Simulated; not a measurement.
CdS (wurtzite, P6_3mc), DFT-r²SCAN with PAW potentials, all energies at zero smearing, with the estimated change up to a 700 eV cutoff added, with one set of potentials and settings (totals compare only within such a set). Cell of 4 atoms (2 Cd, 2 S): -18351.238 eV.

```
element                reference phase  E (eV/atom)
-------  -----------------------------  -----------
Cd       P6_3/mmc, 2 atoms in the cell   -8268.1834
S           P2/c, 32 atoms in the cell    -905.8156
```

Formation energy per atom, worked out: (-18351.238 − 2×(-8268.1834) − 2×(-905.8156))/4 = -0.810 eV/atom (-78 kJ per mol of atoms), at 0 K, without zero-point energy or fitted corrections.

Measured, for comparison: ΔH_f (eV/atom) -0.78 [room temperature; 298 K; as given in Yubo Zhang, Daniil A. Kitchaev, Julia Yang et al., npj Computational Materials (2018), doi:10.1038/s41524-018-0065-z] against -0.81. The calculation is for a static lattice.

The r²SCAN relaxation kept the symmetry of its start; phonons on a q-mesh show no instability. The references are the lowest solids computed at this level, not always the standard phases.

Potentials: the later of the program's two PAW sets.
